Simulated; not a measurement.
# B₂O (quintet): one geometry, many settings

What do other methods and options give for B₂O (quintet) at this geometry, and how long do they take?

The runs use an electronic-structure code, Gaussian basis; the settings change from run to run.

26 further runs of the same task are left out: 9 for a known fault of the program, 1 for a mislabelled method, 7 that didn't finish, 9 set aside as unsound or not needed.

## 1. The geometry

The geometry is a PBE0/def2-TZVP stationary point (not a proven minimum) of the parent state, kept for this charge and spin.

3 atoms, charge 0, spin multiplicity 5.

Atoms are counted from 1 here; the program's logs count them from 0.

Bond lengths: B1–O2 1.329 Å, O2–B3 1.303 Å. Angles: B1–O2–B3 180.0°.

## 2. MP2 on UHF/cc-pVDZ

File in.yaml:

```yaml
crystal:
  periodic: [false, false, false]
  atoms:
    - {symbol: B, position_ang: [0.000000, 0.000000, 1.320500]}
    - {symbol: O, position_ang: [0.000000, 0.000000, -0.008600]}
    - {symbol: B, position_ang: [0.000000, 0.000000, -1.311900]}
basis:
  gaussian: {orbitals: cc-pVDZ}
magnetization: {spin_polarized: true, initial_magnetization: 4}
hamiltonian: {pseudopotentials: {relativity: scalar}}
correlation: {method: mp2, electrons: valence}
scf: {lower_state_search: light}
```

Launch:

```sh
> dft run in.yaml --threads 1 --pin off --events-out ev --progress --plain --max-ram 2393MiB
```

What it wrote:

```text
Functional definition: HF
  name "HF"
  cite "Fock, Z. Phys. 61, 126 (1930) doi:10.1007/BF01340294"
  parent pbe
  exchange = exact_x
  correlation = 0
393 factors; integrals over basis functions are off by at most 7.0e-4 eV
mean field evaluation 1: about -3372.7237 eV, gradient 1.7e1 eV
mean field evaluation 2: about -3372.8978 eV, gradient 1.8e1 eV
mean field evaluation 4: about -3375.9730 eV, gradient 5.2e0 eV
mean field evaluation 8: about -3376.6037 eV, gradient 3.9e-1 eV
mean field evaluation 16: about -3376.6062 eV, gradient 5.4e-4 eV
mean field evaluation 32: about -3376.7123 eV, gradient 1.5e-5 eV
mean field evaluation 64: about -3375.8106 eV, gradient 2.1e-1 eV
mean field -3376.71225621 eV, -124.0918865979 hartree, gradient 2.8e-6 eV, S^2 6.068526; 5 other end points of the search recorded, 0 dependent functions left out
3 core orbitals not correlated: weight in the atoms' cores, before any rotation towards them, 1.000 or more for the frozen orbitals, at most 0.000 for the correlated occupied ones
reference -3376.71225621 eV, -124.0918865979 hartree; 8, 4 occupied and 31, 35 virtual orbitals, 393 factors
second order -7.02382036 eV of doubles, -0.00000000 eV of singles
Total energy: -3383.73607657 eV, -124.3500072351 hartree
Relativity: scalar
```

It took 0.33 s on 1 thread of Intel Xeon 6975P-C, shared host.

From the report: ⟨S²⟩ of the determinant 6.069 (pure quintet: 6.00).

## 3. HF/cc-pVDZ

File in.yaml:

```yaml
crystal:
  periodic: [false, false, false]
  atoms:
    - {symbol: B, position_ang: [0.000000, 0.000000, 1.320500]}
    - {symbol: O, position_ang: [0.000000, 0.000000, -0.008600]}
    - {symbol: B, position_ang: [0.000000, 0.000000, -1.311900]}
basis:
  gaussian: {orbitals: cc-pVDZ, point_charges: [{charge: 0.50, position_ang: [2.785, 0.116, -0.769]}]}
magnetization: {spin_polarized: false, initial_magnetization: 4}
hamiltonian: {xc: hf}
scf: {lower_state_search: light}
output: {orbitals: {seedname: orbitals}}
```

The command is unchanged.

What it wrote, shortened:

```text
Functional definition: HF
  name "HF"
  cite "Fock, Z. Phys. 61, 126 (1930) doi:10.1007/BF01340294"
  parent pbe
[...]
393 factors; integrals over basis functions are off by at most 7.0e-4 eV
[...]
mean field -3374.95432122 eV, -124.0272836786 hartree, gradient 6.2e-6 eV, S^2 6.000000; 6 other end points of the search recorded, 0 dependent functions left out
reference -3374.95432122 eV, -124.0272836786 hartree; 11, 7 occupied and 31, 35 virtual orbitals, 393 factors
Total energy: -3374.95432122 eV, -124.0272836786 hartree
```

Run time: 0.45 s. Hardware: 1 thread of Intel Xeon 6975P-C, shared host.

## 4. CASSCF(10,7)/cc-pVDZ

File in.yaml:

```yaml
crystal:
  periodic: [false, false, false]
  atoms:
    - {symbol: B, position_ang: [0.000000, 0.000000, 1.320500]}
    - {symbol: O, position_ang: [0.000000, 0.000000, -0.008600]}
    - {symbol: B, position_ang: [0.000000, 0.000000, -1.311900]}
basis:
  gaussian: {orbitals: cc-pVDZ}
magnetization: {spin_polarized: false, initial_magnetization: 4}
correlation: {active_space: {window: {electrons: 10, orbitals: 7}}}
scf: {lower_state_search: full}
output: {forces: true}
```

Same command.

What it wrote, shortened:

```text
Functional definition: HF
  name "HF"
  cite "Fock, Z. Phys. 61, 126 (1930) doi:10.1007/BF01340294"
  parent pbe
[...]
393 factors; integrals over basis functions are off by at most 7.0e-4 eV
[...]
mean field -3374.80736874 eV, -124.0218832745 hartree, gradient 2.6e-6 eV, S^2 6.000000; 13 other end points of the search recorded, 0 dependent functions left out
reference -3374.80736874 eV, -124.0218832745 hartree; 11, 7 occupied and 31, 35 virtual orbitals, 393 factors
state -3374.81139396 eV, -124.0220311986 hartree
[...]
Total energy: -3374.81139396 eV, -124.0220311986 hartree
Atom 0 at     0.000000     0.000000     1.320500 Å, force     0.000000     0.000000    -0.720480 eV/Å
Atom 1 at     0.000000     0.000000    -0.008600 Å, force     0.000000    -0.000000     1.078900 eV/Å
Atom 2 at     0.000000     0.000000    -1.311900 Å, force    -0.000000     0.000000    -0.358419 eV/Å
Dipole moment:     0.000000     0.000000     0.005438 e Å
```

Wall time 2.9 s (1 thread of Intel Xeon 6975P-C, shared host).

From the report: 35 determinants; active occupations 2.00, 2.00, 2.00, 1.00, 1.00, 1.00, 1.00.

## 5. BCCD(T)/6-31G*

File in.yaml:

```yaml
crystal:
  periodic: [false, false, false]
  atoms:
    - {symbol: B, position_ang: [0.000000, 0.000000, 1.320500]}
    - {symbol: O, position_ang: [0.000000, 0.000000, -0.008600]}
    - {symbol: B, position_ang: [0.000000, 0.000000, -1.311900]}
basis:
  gaussian: {orbitals: "6-31G*"}
magnetization: {spin_polarized: true, initial_magnetization: 4}
hamiltonian: {xc: {name: r2SCAN}, pseudopotentials: {relativity: none}}
correlation: {method: bccd_t, electrons: outside_noble_gas}
accuracy: high
output: {forces: true}
```

Launched as before.

What it wrote, shortened:

```text
Functional definition: r2SCAN
  name "r2SCAN"
  cite "Furness, Kaplan, Ning, Perdew & Sun, J. Phys. Chem. Lett. 11, 8208 (2020) doi:10.1021/acs.jpclett.0c02405"
  cite "Furness, Kaplan, Ning, Perdew & Sun, J. Phys. Chem. Lett. 11, 9248 (2020) doi:10.1021/acs.jpclett.0c03077"
  parent r2scan
[...]
825 factors; integrals over basis functions are off by at most 3.5e-9 eV
[...]
mean field -3390.90511740 eV, -124.6134646264 hartree, gradient 2.1e-8 eV, S^2 6.044033; 0 other end points of the search recorded, 0 dependent functions left out
3 core orbitals not correlated: weight in the atoms' cores, before any rotation towards them, 1.000 or more for the frozen orbitals, at most 0.000 for the correlated occupied ones
reference -3374.34046026 eV, -124.0047247046 hartree; 8, 4 occupied and 34, 38 virtual orbitals, 825 factors
second order -7.82843350 eV of doubles, -0.22186324 eV of singles
cycle   1  -7.69036483 eV  change    3.6e-1 eV  update   7.5e-2
[...]
cycle  26  -7.97060804 eV  change   5.6e-10 eV  update  9.6e-10
perturbative correction -0.32508962 eV, -0.0119468232 hartree
[...]
Total energy: -3382.63615792 eV, -124.3095859705 hartree
Atom 0 at     0.000000     0.000000     1.320500 Å, force    -0.000000     0.000000    -0.634102 eV/Å
Atom 1 at     0.000000     0.000000    -0.008600 Å, force    -0.000000    -0.000000     0.778404 eV/Å
Atom 2 at     0.000000     0.000000    -1.311900 Å, force     0.000000     0.000000    -0.144302 eV/Å
Dipole moment:    -0.000000     0.000000    -0.039337 e Å
```

Wall time 13 s (1 thread of Intel Xeon 6975P-C, shared host); peak memory 0.36 GiB.

From the report: ⟨S²⟩ of the determinant 6.044 (pure quintet: 6.00); correlation -8.2957 eV; largest double amplitude 0.15.

## 6. CCSDTQ on ROHF/STO-3G

File in.yaml:

```yaml
crystal:
  periodic: [false, false, false]
  atoms:
    - {symbol: B, position_ang: [0.000000, 0.000000, 1.320500]}
    - {symbol: O, position_ang: [0.000000, 0.000000, -0.008600]}
    - {symbol: B, position_ang: [0.000000, 0.000000, -1.311900]}
basis:
  gaussian: {orbitals: STO-3G}
magnetization: {spin_polarized: false, initial_magnetization: 4}
correlation: {method: ccsdtq, electrons: outside_noble_gas}
```

The command is unchanged.

What it wrote, shortened:

```text
Functional definition: HF
  name "HF"
  cite "Fock, Z. Phys. 61, 126 (1930) doi:10.1007/BF01340294"
  parent pbe
[...]
249 factors; integrals over basis functions are off by at most 3.9e-8 eV
[...]
mean field -3328.88444887 eV, -122.3342470972 hartree, gradient 2.3e-6 eV, S^2 6.000000; 8 other end points of the search recorded, 0 dependent functions left out
[...]
determinant -3328.88444887 eV, -122.3342470972 hartree, with singles and doubles -3332.72457063 eV, -122.4753689688 hartree
determinant -3328.25529317 eV, -122.3111260515 hartree, with singles and doubles -3332.78819394 eV, -122.4777070823 hartree
determinant -3327.73208290 eV, -122.2918984287 hartree, with singles and doubles -3329.83751043 eV, -122.3692714635 hartree
determinant -3328.88444887 eV, -122.3342470972 hartree, with singles and doubles -3332.74450492 eV, -122.4761015405 hartree
determinant -3328.25529317 eV, -122.3111260515 hartree, with singles and doubles -3332.78844596 eV, -122.4777163440 hartree
[...]
3 core orbitals not correlated: weight in the atoms' cores, before any rotation towards them, 1.000 or more for the frozen orbitals, at most 0.000 for the correlated occupied ones
reference -3328.25529317 eV, -122.3111260515 hartree; 8, 4 occupied and 4, 8 virtual orbitals, 249 factors
second order -3.62898546 eV of doubles, -0.40144952 eV of singles
cycle   1  -4.11343714 eV  change   -5.7e-1 eV  update   1.1e-1
[...]
cycle  18  -4.72061103 eV  change    3.2e-8 eV  update   3.8e-7
WARN: these amplitudes may be one of several solutions (largest doubles amplitude 0.19, level shift 3.15 eV)
Total energy: -3332.97590420 eV, -122.4846053072 hartree
```

It took 51 s on 1 thread of Intel Xeon 6975P-C, shared host; peak memory 0.51 GiB.

From the report: correlation -4.7206 eV; T1 0.044; largest double amplitude 0.19. The report flags that the cluster equations may have other roots.

## 7. All runs side by side

Where basis and cores are those of an earlier UCCSDT(Q)/cc-pVDZ run (-3383.0631 eV), and the state is the same kind, the miss against it is given. † marks a result that the program doubts.

| level | correlated | functions | energy (eV) | from UCCSDT(Q) (meV) | time |
| --- | --- | --- | --- | --- | --- |
| MP2 on UHF/cc-pVDZ (relativity set) | valence | 42 | -3383.7361 |  | 0.33 s |
| HF/cc-pVDZ (beside a point charge) |  | 42 | -3374.9543 |  | 0.45 s |
| CASSCF(10,7)/cc-pVDZ |  | 42 | -3374.8114 | 8251.7 | 2.9 s |
| BCCD(T)/6-31G* (on r2SCAN orbitals) | outside noble gas | 45 | -3382.6362 |  | 13 s |
| CCSDTQ on ROHF/STO-3G † | outside noble gas | 15 | -3332.9759 |  | 51 s |

## 8. Outcome

| quantity | value |
| --- | --- |
| runs | 5 |
| quickest | MP2 on UHF/cc-pVDZ (relativity set), 0.33 s |
| slowest | CCSDTQ on ROHF/STO-3G †, 51 s |

**Reading.** Total energies in different bases, with other cores or another treatment of relativity can't be set against each other. CCSDTQ on ROHF/STO-3G † took 155 times as long as MP2 on UHF/cc-pVDZ (relativity set); the jobs differ in more than the method. Hartree-Fock, CASSCF and CASCI lack dynamic correlation by design.
